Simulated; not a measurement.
# BF+ (doublet): correlated methods under varied settings at distance B1–F2 = 1.494 Å

Aim: run BF+ (doublet) at one geometry under a spread of methods and options, and see what each costs and gives.

The runs use an electronic-structure code, Gaussian basis; the settings change from run to run.

30 further runs of the same task are left out: 8 for a known fault of the program, 14 that didn't finish, 8 set aside as unsound or not needed. Runs told in other sessions of the task aren't counted.

## 1. The system

The geometry derives from a PBE0/def2-TZVP stationary point (not a proven minimum). One bond is set to the value named and the two fragments are kept rigid.

2 atoms, charge 1, spin multiplicity 2.

Atoms are counted from 1 here; the program's logs count them from 0.

Bond lengths: B1–F2 1.494 Å.

## 2. MP2 on UHF/def2-mTZVP

in.yaml reads:

```yaml
crystal:
  periodic: [false, false, false]
  atoms:
    - {symbol: B, position_ang: [0.000000, 0.000000, 0.000000]}
    - {symbol: F, position_ang: [0.000000, 0.000000, 1.494000]}
basis:
  gaussian: {orbitals: def2-mTZVP}
total_charge: 1
magnetization: {spin_polarized: true, initial_magnetization: 1}
correlation: {method: mp2, electrons: outside_noble_gas}
scf: {lower_state_search: full}
```

Command:

```bash
> dft run in.yaml --threads 1 --pin off --events-out ev --progress --plain --max-ram 2393MiB
```

Output:

```text
Functional definition: HF
  name "HF"
  cite "Fock, Z. Phys. 61, 126 (1930) doi:10.1007/BF01340294"
  parent pbe
  exchange = exact_x
  correlation = 0
323 factors; integrals over basis functions are off by at most 1.0e-3 eV
mean field evaluation 1: about -3356.4474 eV, gradient 5.4e1 eV
mean field evaluation 2: about -3356.4490 eV, gradient 5.4e1 eV
mean field evaluation 4: about -3366.3797 eV, gradient 4.9e0 eV
mean field evaluation 8: about -3366.6832 eV, gradient 1.5e-1 eV
mean field evaluation 16: about -3361.6809 eV, gradient 1.3e0 eV
mean field evaluation 32: about -3366.3769 eV, gradient 4.9e0 eV
mean field evaluation 64: about -3363.3454 eV, gradient 1.2e-6 eV
mean field -3366.68352278 eV, -123.7233374419 hartree, gradient 2.3e-6 eV, S^2 0.756251; 3 other end points of the search recorded, 0 dependent functions left out
2 core orbitals not correlated: weight in the atoms' cores, before any rotation towards them, 1.000 or more for the frozen orbitals, at most 0.000 for the correlated occupied ones
reference -3366.68352278 eV, -123.7233374419 hartree; 5, 4 occupied and 31, 32 virtual orbitals, 323 factors
second order -6.56941160 eV of doubles, -0.00000000 eV of singles
Total energy: -3373.25293438 eV, -123.9647588654 hartree
```

Wall time 0.54 s (1 thread of Arm Neoverse N1, shared host).

From the report: ⟨S²⟩ of the determinant 0.756 (pure doublet: 0.75).

## 3. CCSDT on ROHF/6-31G

in.yaml reads:

```yaml
crystal:
  periodic: [false, false, false]
  atoms:
    - {symbol: B, position_ang: [0.000000, 0.000000, 0.000000]}
    - {symbol: F, position_ang: [0.000000, 0.000000, 1.494000]}
basis:
  gaussian: {orbitals: 6-31G}
total_charge: 1
magnetization: {spin_polarized: false, initial_magnetization: 1}
correlation: {method: ccsdt, electrons: valence}
output: {forces: true}
```

The command is unchanged.

Output, cut to the lines that bear on the results:

```text
Functional definition: HF
  name "HF"
  cite "Fock, Z. Phys. 61, 126 (1930) doi:10.1007/BF01340294"
  parent pbe
[...]
340 factors; integrals over basis functions are off by at most 7.5e-8 eV
[...]
mean field -3364.55225767 eV, -123.6450148938 hartree, gradient 1.3e-6 eV, S^2 0.750000; 1 other end points of the search recorded, 0 dependent functions left out
[...]
determinant -3364.55225767 eV, -123.6450148938 hartree, with singles and doubles -3369.12448845 eV, -123.8130412759 hartree
determinant -3361.29754021 eV, -123.5254062335 hartree, with singles and doubles -3365.36738154 eV, -123.6749701435 hartree
2 core orbitals not correlated: weight in the atoms' cores, before any rotation towards them, 1.000 or more for the frozen orbitals, at most 0.000 for the correlated occupied ones
reference -3364.55225767 eV, -123.6450148938 hartree; 5, 4 occupied and 11, 12 virtual orbitals, 340 factors
second order -4.48904640 eV of doubles, -0.01588398 eV of singles
cycle   1  -4.17089261 eV  change    3.3e-1 eV  update   1.3e-1
[...]
cycle  20  -4.79513397 eV  change   -9.7e-7 eV  update   4.6e-7
[...]
Total energy: -3369.34739164 eV, -123.8212328170 hartree
Atom 0 at     0.000000     0.000000     0.000000 Å, force    -0.000000    -0.000000     6.019169 eV/Å
Atom 1 at     0.000000     0.000000     1.494000 Å, force    -0.000000     0.000000    -6.019169 eV/Å
Dipole moment:     0.000000    -0.000000    -1.011064 e Å
```

It took 4.9 s on 1 thread of Arm Neoverse N1, shared host.

From the report: correlation -4.7951 eV; T1 0.040; largest double amplitude 0.05.

## 4. CASSCF(13,8)/6-31G

in.yaml, as its differences from that of step 3:

```diff
@@ -9,3 +9,2 @@
 magnetization: {spin_polarized: false, initial_magnetization: 1}
-correlation: {method: ccsdt, electrons: valence}
-output: {forces: true}
+correlation: {active_space: {window: {electrons: 13, orbitals: 8}}}
```

Launched as before.

Output:

```text
Functional definition: HF
  name "HF"
  cite "Fock, Z. Phys. 61, 126 (1930) doi:10.1007/BF01340294"
  parent pbe
  exchange = exact_x
  correlation = 0
201 factors; integrals over basis functions are off by at most 1.8e-4 eV
mean field evaluation 1: about -3354.7641 eV, gradient 6.7e1 eV
mean field evaluation 2: about -3354.7740 eV, gradient 6.6e1 eV
mean field evaluation 4: about -3363.5515 eV, gradient 1.8e1 eV
mean field evaluation 8: about -3364.5515 eV, gradient 4.1e-1 eV
mean field evaluation 16: about -3361.2930 eV, gradient 8.8e-1 eV
mean field -3364.55219585 eV, -123.6450126222 hartree, gradient 1.3e-6 eV, S^2 0.750000; 0 other end points of the search recorded, 0 dependent functions left out
reference -3364.55219585 eV, -123.6450126222 hartree; 7, 6 occupied and 11, 12 virtual orbitals, 201 factors
state -3365.40640692 eV, -123.6764042999 hartree
Total energy: -3365.40640692 eV, -123.6764042999 hartree
```

Wall time 0.45 s (1 thread of Arm Neoverse N1, shared host).

From the report: 224 determinants; active occupations 2.00, 2.00, 2.00, 2.00, 2.00, 1.96, 1.00, 0.03.

## 5. BCCD/def2-mTZVP

in.yaml reads:

```yaml
crystal:
  periodic: [false, false, false]
  atoms:
    - {symbol: B, position_ang: [0.000000, 0.000000, 0.000000]}
    - {symbol: F, position_ang: [0.000000, 0.000000, 1.494000]}
basis:
  gaussian: {orbitals: def2-mTZVP, point_charges: [{charge: 1.00, position_ang: [4.419, 0.927, -0.181]}]}
total_charge: 1
magnetization: {spin_polarized: true, initial_magnetization: 1}
hamiltonian: {xc: {name: B3LYP}}
correlation: {method: bccd, electrons: valence}
```

The command is unchanged.

Output, cut to the lines that bear on the results:

```text
Functional definition: B3LYP
  name "B3LYP"
  cite "Stephens, Devlin, Chabalowski & Frisch, J. Phys. Chem. 98, 11623 (1994) doi:10.1021/j100096a001"
  cite "Becke, Phys. Rev. A 38, 3098 (1988) doi:10.1103/PhysRevA.38.3098"
  cite "Lee, Yang & Parr, Phys. Rev. B 37, 785 (1988) doi:10.1103/PhysRevB.37.785"
  cite "Vosko, Wilk & Nusair, Can. J. Phys. 58, 1200 (1980) doi:10.1139/p80-159"
[...]
323 factors; integrals over basis functions are off by at most 1.0e-3 eV
[...]
mean field -3377.90851691 eV, -124.1358483680 hartree, gradient 2.9e-6 eV, S^2 0.753618; 0 other end points of the search recorded, 0 dependent functions left out
2 core orbitals not correlated: weight in the atoms' cores, before any rotation towards them, 1.000 or more for the frozen orbitals, at most 0.000 for the correlated occupied ones
reference -3362.92750615 eV, -123.5853063767 hartree; 5, 4 occupied and 31, 32 virtual orbitals, 323 factors
second order -7.38109494 eV of doubles, -0.44005172 eV of singles
cycle   1  -6.41091478 eV  change     1.4e0 eV  update   1.6e-1
[...]
cycle  12  -7.04600041 eV  change   -5.8e-6 eV  update   6.6e-6
Total energy: -3369.97350656 eV, -123.8442421159 hartree
```

It took 1.9 s on 1 thread of Arm Neoverse N1, shared host.

From the report: ⟨S²⟩ of the determinant 0.754 (pure doublet: 0.75); correlation -7.0460 eV; largest double amplitude 0.03.

## 6. BCCD(T) on ROHF/aug-cc-pVDZ

in.yaml reads:

```yaml
crystal:
  periodic: [false, false, false]
  atoms:
    - {symbol: B, position_ang: [0.000000, 0.000000, 0.000000]}
    - {symbol: F, position_ang: [0.000000, 0.000000, 1.494000]}
basis:
  gaussian: {orbitals: aug-cc-pVDZ}
total_charge: 1
magnetization: {spin_polarized: false, initial_magnetization: 1}
correlation: {method: bccd_t, electrons: all}
scf: {omitted_lower_state_checks: [cluster_reference]}
output: {forces: true}
```

The command is unchanged.

Output, cut to the lines that bear on the results:

```text
Functional definition: HF
  name "HF"
  cite "Fock, Z. Phys. 61, 126 (1930) doi:10.1007/BF01340294"
  parent pbe
[...]
439 factors; integrals over basis functions are off by at most 1.2e-3 eV
[...]
mean field -3365.76618705 eV, -123.6896259758 hartree, gradient 2.9e-6 eV, S^2 0.750000; 0 other end points of the search recorded, 0 dependent functions left out
reference -3365.76618705 eV, -123.6896259758 hartree; 7, 6 occupied and 39, 40 virtual orbitals, 439 factors
second order -6.92887868 eV of doubles, -0.01269695 eV of singles
cycle   1  -6.59867797 eV  change    3.4e-1 eV  update   1.1e-1
[...]
cycle  14  -6.94913994 eV  change    1.6e-6 eV  update   1.2e-6
perturbative correction -0.34059996 eV, -0.0125168178 hartree
[...]
Total energy: -3373.05592696 eV, -123.9575189762 hartree
Atom 0 at     0.000000     0.000000     0.000000 Å, force     0.000000     0.000000     7.373069 eV/Å
Atom 1 at     0.000000     0.000000     1.494000 Å, force     0.000000     0.000000    -7.373069 eV/Å
Dipole moment:    -0.000000    -0.000000    -1.002406 e Å
Checks for a lower state left out: cluster_reference
```

It took 12 s on 1 thread of Arm Neoverse N1, shared host.

From the report: correlation -7.2897 eV; largest double amplitude 0.03.

## 7. All runs side by side


```csv
level,correlated,functions,energy (eV),from FCI (meV),time
MP2 on UHF/def2-mTZVP,outside noble gas,38,-3373.2529,,0.54 s
CCSDT on ROHF/6-31G,valence,18,-3369.3474,8.1,4.9 s
"CASSCF(13,8)/6-31G",,18,-3365.4064,3949.1,0.45 s
"BCCD/def2-mTZVP (beside a point charge, on B3LYP orbitals)",valence,38,-3369.9735,,1.9 s
BCCD(T) on ROHF/aug-cc-pVDZ,all,46,-3373.0559,,12 s
```

## 8. Summary of results

```
quantity                              value
    runs                                  5
quickest         CASSCF(13,8)/6-31G, 0.45 s
 slowest  BCCD(T) on ROHF/aug-cc-pVDZ, 12 s
```

Total energies in different bases, with other cores or another treatment of relativity can't be set against each other. BCCD(T) on ROHF/aug-cc-pVDZ took 27 times as long as CASSCF(13,8)/6-31G; the jobs differ in more than the method. Hartree-Fock, CASSCF and CASCI lack dynamic correlation by design.
